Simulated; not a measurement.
**AlNH₄ (triplet): correlated methods under varied settings at a displaced geometry (v2)**

Aim: run AlNH₄ (triplet) at one geometry under a spread of methods and options, and see what each costs and gives.

Method: the settings change from run to run; program: unnamed code, Gaussian basis.

25 further runs of the same task are left out: 7 for a known fault of the program, 6 that didn't finish, 12 set aside as unsound or not needed. Runs told in other sessions of the task aren't counted.

## (1) The geometry

The geometry is a PBE0/def2-TZVP stationary point (not a proven minimum) with its atoms shifted at random (size 0.100 Å).

6 atoms, charge 0, spin multiplicity 3.

Atoms are counted from 1 here; the program's logs count them from 0.

Bond lengths: Al1–N2 1.899 Å, Al1–H3 1.787 Å, Al1–H4 1.680 Å, N2–H5 1.036 Å, N2–H6 1.218 Å. Angles: N2–Al1–H3 79.6°, N2–Al1–H4 79.3°, H3–Al1–H4 158.9°, Al1–N2–H5 136.3°, Al1–N2–H6 118.1°, H5–N2–H6 104.6°.

## (2) CCSD on ROHF/STO-3G

in.yaml reads:

```yaml
crystal:
  periodic: [false, false, false]
  atoms:
    - {symbol: Al, position_ang: [0.055243, 0.003664, 0.717604]}
    - {symbol: N, position_ang: [-0.109632, 0.012038, -1.174174]}
    - {symbol: H, position_ang: [-0.033011, -1.751564, 0.394087]}
    - {symbol: H, position_ang: [0.050097, 1.655522, 0.412301]}
    - {symbol: H, position_ang: [-0.879296, -0.094789, -1.859072]}
    - {symbol: H, position_ang: [0.906904, -0.074526, -1.840106]}
basis:
  gaussian: {orbitals: STO-3G}
magnetization: {spin_polarized: false, initial_magnetization: 2}
correlation: {method: ccsd, electrons: valence, diis_vectors: 1}
```

Command:

```
$ dft run in.yaml --threads 1 --pin off --events-out ev --progress --plain --max-ram 2393MiB
```

The program printed:

```text
Functional definition: HF
  name "HF"
  cite "Fock, Z. Phys. 61, 126 (1930) doi:10.1007/BF01340294"
  parent pbe
  exchange = exact_x
  correlation = 0
217 factors; integrals over basis functions are off by at most 3.4e-5 eV
mean field evaluation 1: about -8021.4572 eV, gradient 1.0e1 eV
mean field evaluation 2: about -8021.5167 eV, gradient 1.0e1 eV
mean field evaluation 4: about -8022.2608 eV, gradient 1.2e0 eV
mean field evaluation 8: about -8022.3082 eV, gradient 8.9e-2 eV
mean field evaluation 16: about -8022.2432 eV, gradient 9.8e-1 eV
mean field evaluation 32: about -8017.8443 eV, gradient 1.4e1 eV
mean field evaluation 64: about -8019.5596 eV, gradient 6.9e0 eV
mean field evaluation 96: about -8012.5677 eV, gradient 1.1e-1 eV
mean field evaluation 128: about -8020.5431 eV, gradient 3.5e-1 eV
mean field evaluation 160: about -8018.1884 eV, gradient 3.3e0 eV
mean field -8022.30855265 eV, -294.8144015937 hartree, gradient 3.5e-6 eV, S^2 2.000000; 4 other end points of the search recorded, 0 dependent functions left out
determinant -8022.30855265 eV, -294.8144015937 hartree, with singles and doubles -8025.61102406 eV, -294.9357651796 hartree
determinant -8020.53792297 eV, -294.7493321535 hartree, with singles and doubles -8024.19679022 eV, -294.8837930447 hartree
determinant -8019.27884091 eV, -294.7030617411 hartree, with singles and doubles -8022.69068665 eV, -294.8284447592 hartree
6 core orbitals not correlated: weight in the atoms' cores, before any rotation towards them, 0.999 or more for the frozen orbitals, at most 0.000 for the correlated occupied ones
reference -8022.30855265 eV, -294.8144015937 hartree; 7, 5 occupied and 5, 7 virtual orbitals, 217 factors
second order -2.05634476 eV of doubles, -0.15063726 eV of singles
cycle   1  -3.30127772 eV  change    1.2e-3 eV  update   1.4e-3
cycle   2  -3.30030677 eV  change    9.7e-4 eV  update   9.4e-4
cycle   3  -3.30014160 eV  change    1.7e-4 eV  update   4.6e-4
cycle   4  -3.30023761 eV  change   -9.6e-5 eV  update   2.6e-4
cycle   5  -3.30038744 eV  change   -1.5e-4 eV  update   1.8e-4
cycle   6  -3.30051701 eV  change   -1.3e-4 eV  update   1.3e-4
cycle   7  -3.30061058 eV  change   -9.4e-5 eV  update   8.2e-5
cycle   8  -3.30064470 eV  change   -3.4e-5 eV  update   5.3e-5
cycle   9  -3.30066382 eV  change   -1.9e-5 eV  update   3.6e-5
cycle  10  -3.30067385 eV  change   -1.0e-5 eV  update   2.7e-5
cycle  11  -3.30068413 eV  change   -1.0e-5 eV  update   2.0e-5
cycle  12  -3.30068949 eV  change   -5.4e-6 eV  update   1.4e-5
Total energy: -8025.60924214 eV, -294.9356996953 hartree
```

Run time: 0.33 s. Hardware: 1 thread of Arm Neoverse V1, shared host.

From the report: correlation -3.3007 eV; T1 0.041; largest double amplitude 0.06.

## (3) HF (UHF)/cc-pVDZ

Edit in.yaml of step 2 so:

```diff
@@ -10,4 +10,6 @@
 basis:
-  gaussian: {orbitals: STO-3G}
-magnetization: {spin_polarized: false, initial_magnetization: 2}
-correlation: {method: ccsd, electrons: valence, diis_vectors: 1}
+  gaussian: {orbitals: cc-pVDZ}
+magnetization: {spin_polarized: true, initial_magnetization: 2}
+hamiltonian: {xc: hf}
+scf: {lower_state_search: light}
+output: {orbitals: {seedname: orbitals}}
```

Launched as before.

The program printed:

```text
Functional definition: HF
  name "HF"
  cite "Fock, Z. Phys. 61, 126 (1930) doi:10.1007/BF01340294"
  parent pbe
  exchange = exact_x
  correlation = 0
490 factors; integrals over basis functions are off by at most 1.2e-3 eV
mean field evaluation 1: about -8121.6175 eV, gradient 1.5e1 eV
mean field evaluation 2: about -8121.6579 eV, gradient 1.5e1 eV
mean field evaluation 4: about -8123.3363 eV, gradient 2.4e0 eV
mean field evaluation 8: about -8123.5391 eV, gradient 3.5e-1 eV
mean field evaluation 16: about -8122.3077 eV, gradient 4.9e0 eV
mean field evaluation 32: about -8122.9513 eV, gradient 1.1e0 eV
mean field evaluation 64: about -8122.8646 eV, gradient 5.3e-1 eV
mean field evaluation 96: about -8118.4384 eV, gradient 1.8e1 eV
mean field -8123.54594890 eV, -298.5348072849 hartree, gradient 1.7e-5 eV, S^2 2.041670; 4 other end points of the search recorded, 0 dependent functions left out
reference -8123.54594890 eV, -298.5348072849 hartree; 13, 11 occupied and 39, 41 virtual orbitals, 490 factors
Total energy: -8123.54594890 eV, -298.5348072849 hartree
```

It took 1 s on 1 thread of Arm Neoverse V1, shared host.

From the report: ⟨S²⟩ of the determinant 2.042 (pure triplet: 2.00).

## (4) HF (ROHF)/cc-pVDZ

Edit in.yaml of step 3 so:

```diff
@@ -11,5 +11,4 @@
   gaussian: {orbitals: cc-pVDZ}
-magnetization: {spin_polarized: true, initial_magnetization: 2}
+magnetization: {spin_polarized: false, initial_magnetization: 2}
 hamiltonian: {xc: hf}
-scf: {lower_state_search: light}
 output: {orbitals: {seedname: orbitals}}
```

Same command.

The program printed:

```text
Functional definition: HF
  name "HF"
  cite "Fock, Z. Phys. 61, 126 (1930) doi:10.1007/BF01340294"
  parent pbe
  exchange = exact_x
  correlation = 0
490 factors; integrals over basis functions are off by at most 1.2e-3 eV
mean field evaluation 1: about -8121.2060 eV, gradient 2.1e1 eV
mean field evaluation 2: about -8121.2447 eV, gradient 2.1e1 eV
mean field evaluation 4: about -8122.9523 eV, gradient 2.6e0 eV
mean field evaluation 8: about -8123.2730 eV, gradient 2.4e-1 eV
mean field evaluation 16: about -8117.5333 eV, gradient 2.9e1 eV
mean field evaluation 32: about -8122.5844 eV, gradient 3.3e0 eV
mean field evaluation 64: about -8118.5516 eV, gradient 2.6e1 eV
mean field evaluation 96: about -8115.5109 eV, gradient 2.9e1 eV
mean field evaluation 128: about -8123.1094 eV, gradient 2.8e0 eV
mean field -8123.27537859 eV, -298.5248640092 hartree, gradient 1.5e-5 eV, S^2 2.000000; 3 other end points of the search recorded, 0 dependent functions left out
reference -8123.27537859 eV, -298.5248640092 hartree; 13, 11 occupied and 39, 41 virtual orbitals, 490 factors
Total energy: -8123.27537859 eV, -298.5248640092 hartree
```

It took 0.87 s on 1 thread of Arm Neoverse V1, shared host.

## (5) CCSDT(Q)/B on UHF/6-31G

Edit in.yaml of step 4 so:

```diff
@@ -10,5 +10,5 @@
 basis:
-  gaussian: {orbitals: cc-pVDZ}
-magnetization: {spin_polarized: false, initial_magnetization: 2}
-hamiltonian: {xc: hf}
-output: {orbitals: {seedname: orbitals}}
+  gaussian: {orbitals: 6-31G}
+magnetization: {spin_polarized: true, initial_magnetization: 2}
+correlation: {method: ccsdt_q_b, electrons: outside_noble_gas}
+scf: {lower_state_search: off}
```

The command is unchanged.

The program printed:

```text
Functional definition: HF
  name "HF"
  cite "Fock, Z. Phys. 61, 126 (1930) doi:10.1007/BF01340294"
  parent pbe
  exchange = exact_x
  correlation = 0
these checks for a lower state are left out or cut short: stability, starts, cluster_reference, orbital_swaps, neighbouring_geometries, increment
701 factors; integrals over basis functions are off by at most 1.9e-7 eV
mean field evaluation 1: about -8120.2681 eV, gradient 1.4e1 eV
mean field evaluation 2: about -8120.2715 eV, gradient 1.4e1 eV
mean field evaluation 4: about -8121.6908 eV, gradient 2.0e0 eV
mean field evaluation 8: about -8121.8501 eV, gradient 2.5e-1 eV
mean field -8121.85437365 eV, -298.4726430409 hartree, gradient 1.4e-6 eV, S^2 2.043038; 0 other end points of the search recorded, 0 dependent functions left out
6 core orbitals not correlated: weight in the atoms' cores, before any rotation towards them, 1.000 or more for the frozen orbitals, at most 0.000 for the correlated occupied ones
reference -8121.85437365 eV, -298.4726430409 hartree; 7, 5 occupied and 17, 19 virtual orbitals, 701 factors
second order -3.58586638 eV of doubles, -0.00000000 eV of singles
cycle   1  -4.04904103 eV  change   -4.6e-1 eV  update   9.1e-2
cycle   2  -4.45609313 eV  change   -4.1e-1 eV  update   4.7e-2
cycle   3  -4.61980637 eV  change   -1.6e-1 eV  update   3.5e-2
cycle   4  -4.64190288 eV  change   -2.2e-2 eV  update   2.0e-2
cycle   5  -4.66007954 eV  change   -1.8e-2 eV  update   9.7e-3
cycle   6  -4.66710817 eV  change   -7.0e-3 eV  update   5.0e-3
cycle   7  -4.66603476 eV  change    1.1e-3 eV  update   2.2e-3
cycle   8  -4.66660522 eV  change   -5.7e-4 eV  update   1.4e-3
cycle   9  -4.66753104 eV  change   -9.3e-4 eV  update   9.3e-4
cycle  10  -4.66695901 eV  change    5.7e-4 eV  update   7.7e-4
cycle  11  -4.66714123 eV  change   -1.8e-4 eV  update   6.6e-4
cycle  12  -4.66685190 eV  change    2.9e-4 eV  update   5.8e-4
cycle  13  -4.66718944 eV  change   -3.4e-4 eV  update   4.8e-4
cycle  14  -4.66764140 eV  change   -4.5e-4 eV  update   3.4e-4
cycle  15  -4.66755441 eV  change    8.7e-5 eV  update   2.1e-4
cycle  16  -4.66735630 eV  change    2.0e-4 eV  update   1.2e-4
cycle  17  -4.66727073 eV  change    8.6e-5 eV  update   6.7e-5
cycle  18  -4.66724017 eV  change    3.1e-5 eV  update   4.2e-5
cycle  19  -4.66725160 eV  change   -1.1e-5 eV  update   2.6e-5
cycle  20  -4.66726221 eV  change   -1.1e-5 eV  update   1.8e-5
cycle  21  -4.66725948 eV  change    2.7e-6 eV  update   1.1e-5
cycle  22  -4.66725862 eV  change    8.5e-7 eV  update   7.0e-6
cycle  23  -4.66725919 eV  change   -5.7e-7 eV  update   4.3e-6
cycle  24  -4.66725996 eV  change   -7.7e-7 eV  update   2.4e-6
cycle  25  -4.66726082 eV  change   -8.6e-7 eV  update   1.5e-6
cycle  26  -4.66726096 eV  change   -1.4e-7 eV  update   1.1e-6
perturbative correction -0.00952226 eV, -0.0003499365 hartree
Total energy: -8126.53115687 eV, -298.6445116542 hartree
Checks for a lower state left out: stability, starts, cluster_reference, orbital_swaps, neighbouring_geometries, increment
```

Run time: 10 s. Hardware: 1 thread of Arm Neoverse V1, shared host.

From the report: ⟨S²⟩ of the determinant 2.043 (pure triplet: 2.00); correlation -4.6768 eV; T1 0.044; largest double amplitude 0.06.

## (6) CCSD on UHF/cc-pVDZ

Edit in.yaml of step 5 so:

```diff
@@ -10,5 +10,6 @@
 basis:
-  gaussian: {orbitals: 6-31G}
+  gaussian: {orbitals: cc-pVDZ}
 magnetization: {spin_polarized: true, initial_magnetization: 2}
-correlation: {method: ccsdt_q_b, electrons: outside_noble_gas}
-scf: {lower_state_search: off}
+correlation: {method: ccsd, electrons: all}
+scf: {lower_state_search: light}
+output: {forces: true}
```

Launched as before.

The program printed:

```text
Functional definition: HF
  name "HF"
  cite "Fock, Z. Phys. 61, 126 (1930) doi:10.1007/BF01340294"
  parent pbe
  exchange = exact_x
  correlation = 0
490 factors; integrals over basis functions are off by at most 1.2e-3 eV
mean field evaluation 1: about -8121.6175 eV, gradient 1.5e1 eV
mean field evaluation 2: about -8121.6579 eV, gradient 1.5e1 eV
mean field evaluation 4: about -8123.3363 eV, gradient 2.4e0 eV
mean field evaluation 8: about -8123.5391 eV, gradient 3.5e-1 eV
mean field evaluation 16: about -8121.6164 eV, gradient 1.5e1 eV
mean field evaluation 32: about -8123.5304 eV, gradient 5.3e-1 eV
mean field evaluation 64: about -8122.8919 eV, gradient 4.2e-2 eV
mean field evaluation 96: about -8118.0259 eV, gradient 1.0e1 eV
mean field evaluation 128: about -8122.8920 eV, gradient 1.4e-3 eV
mean field evaluation 160: about -8120.5491 eV, gradient 1.3e-3 eV
mean field -8123.54594890 eV, -298.5348072849 hartree, gradient 3.5e-6 eV, S^2 2.041670; 7 other end points of the search recorded, 0 dependent functions left out
determinant -8123.54594890 eV, -298.5348072849 hartree, with singles and doubles -8130.86156601 eV, -298.8036512550 hartree
determinant -8122.89202607 eV, -298.5107760642 hartree, with singles and doubles -8130.32256906 eV, -298.7838434823 hartree
determinant -8120.54913927 eV, -298.4246765621 hartree, with singles and doubles -8128.22853929 eV, -298.7068893075 hartree
determinant -8123.54594890 eV, -298.5348072849 hartree, with singles and doubles -8130.86424350 eV, -298.8037496509 hartree
determinant -8122.89202607 eV, -298.5107760642 hartree, with singles and doubles -8130.32496139 eV, -298.7839313991 hartree
reference -8123.54594890 eV, -298.5348072849 hartree; 13, 11 occupied and 39, 41 virtual orbitals, 490 factors
second order -6.18291437 eV of doubles, -0.00000000 eV of singles
cycle   1  -7.31829830 eV  change   -3.7e-6 eV  update   3.7e-6
cycle   2  -7.31830066 eV  change   -2.4e-6 eV  update   2.8e-6
cycle   3  -7.31830263 eV  change   -2.0e-6 eV  update   1.8e-6
cycle   4  -7.31830112 eV  change    1.5e-6 eV  update   1.0e-6
cycle   5  -7.31830066 eV  change    4.6e-7 eV  update   6.2e-7
cycle   6  -7.31830071 eV  change   -4.7e-8 eV  update   4.7e-7
cycle   7  -7.31830078 eV  change   -6.9e-8 eV  update   3.7e-7
cycle   8  -7.31830072 eV  change    5.2e-8 eV  update   3.2e-7
cycle   9  -7.31830072 eV  change    3.0e-9 eV  update   2.5e-7
the calculation of the forces begins
Total energy: -8130.86424962 eV, -298.8037498759 hartree
Atom 0 at     0.055243     0.003664     0.717604 Å, force     0.265210    -0.222303     1.393499 eV/Å
Atom 1 at    -0.109632     0.012038    -1.174174 Å, force     3.482858    -0.675364    -3.901546 eV/Å
Atom 2 at    -0.033011    -1.751564     0.394087 Å, force    -0.114887     0.159600    -0.162209 eV/Å
Atom 3 at     0.050097     1.655522     0.412301 Å, force    -0.097218     0.390773     0.103085 eV/Å
Atom 4 at    -0.879296    -0.094789    -1.859072 Å, force     0.159440     0.026626     0.181623 eV/Å
Atom 5 at     0.906904    -0.074526    -1.840106 Å, force    -3.695402     0.320669     2.385548 eV/Å
Dipole moment:    -0.066326    -0.032070    -0.877375 e Å
```

It took 38 s on 1 thread of Arm Neoverse V1, shared host; peak memory 0.25 GiB.

From the report: ⟨S²⟩ of the determinant 2.042 (pure triplet: 2.00); correlation -7.3183 eV; T1 0.028; largest double amplitude 0.04.

## (7) The runs in one table

Where basis and cores are those of an earlier UCCSDT(Q)/cc-pVDZ run (-8130.9079 eV), and the records show the same count of frozen orbitals and kind of state, the miss against it is given; a blank cell means that this couldn't be shown.

```
                  level         correlated  functions  energy (eV)  from UCCSDT(Q) (meV)    time
    CCSD on ROHF/STO-3G            valence         18   -8025.6092                        0.33 s
       HF (UHF)/cc-pVDZ                            52   -8123.5459                7362.0     1 s
      HF (ROHF)/cc-pVDZ                            52   -8123.2754                7632.6  0.87 s
CCSDT(Q)/B on UHF/6-31G  outside noble gas         30   -8126.5312                          10 s
    CCSD on UHF/cc-pVDZ                all         52   -8130.8642                          38 s
```

## (8) Outcome

| quantity | value |
| --- | --- |
| runs | 5 |
| quickest | CCSD on ROHF/STO-3G, 0.33 s |
| slowest | CCSD on UHF/cc-pVDZ, 38 s |

What this shows: Total energies in different bases, with other cores or another treatment of relativity can't be set against each other. CCSD on UHF/cc-pVDZ took 114 times as long as CCSD on ROHF/STO-3G; the jobs differ in more than the method. Hartree-Fock, CASSCF and CASCI lack dynamic correlation by design.
